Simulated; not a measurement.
ZrS$_{2}$ (CdI2 type): measured values beside static-lattice DFT from the program (plane waves, PAW), each functional on its own relaxed cell.

Basis and source of the measured values:
- a, c: temperature not stated; as given in Torbjörn Björkman, The Journal of Chemical Physics (2014), arXiv:1406.2436
- gap: fundamental, indirect; temperature not stated; as given in Miłosz Rybak, Tomasz Woźniak, Magdalena Birowska et al., Nanomaterials (2022), arXiv:2210.12074
- ΔH_f: room temperature; 298 K; as given in Yubo Zhang, Daniil A. Kitchaev, Julia Yang et al., npj Computational Materials (2018), doi:10.1038/s41524-018-0065-z

```json
[
 {"quantity": "a (Å)", "measured": "3.662", "PBE": "3.686", "PBE+D3(BJ)": "3.635", "r²SCAN": "(withheld)", "r²SCAN+D4": "3.680"},
 {"quantity": "c (Å)", "measured": "5.805", "PBE": "6.763", "PBE+D3(BJ)": "5.720", "r²SCAN": "(withheld)", "r²SCAN+D4": "5.933"},
 {"quantity": "gap (eV)", "measured": "1.70", "PBE": "1.14", "PBE+D3(BJ)": "0.66", "r²SCAN": "(withheld)", "r²SCAN+D4": "1.26"},
 {"quantity": "ΔH_f (eV/atom)", "measured": "-1.96", "PBE": "-1.57", "PBE+D3(BJ)": "-1.59", "r²SCAN": "(withheld)", "r²SCAN+D4": "-1.81"}
]
```

Task: Some entries are withheld; supply them.

Result: 
- a (Å), r²SCAN: 3.691
- c (Å), r²SCAN: 6.099
- gap (eV), r²SCAN: 1.37
- ΔH_f (eV/atom), r²SCAN: -1.80

A length over 15 % off may mean another phase or state, or a fault of the measured value.

Where the basis is not the static lattice, differences also hold thermal and zero-point effects, which the calculations leave out.

Relaxed far from the usual cell of the phase: ZrS2, CdI2 type with PBE. Weakly bound layers, chains or molecules computed without a dispersion correction, so cells and soft constants are ill determined: ZrS2, CdI2 type with PBE; ZrS2, CdI2 type with r²SCAN. All cells were relaxed under the symmetry of their starts (and spin orders); stability against distortions was not tested throughout. Rows with no word on spin ran without spin polarisation. Spin–orbit coupling is left out wherever it is not named.

Potentials: the later of the program's two PAW sets.

The program is a plane-wave DFT code.

Formation energies count from the lowest solids of the elements computed at the same level, not from gases.
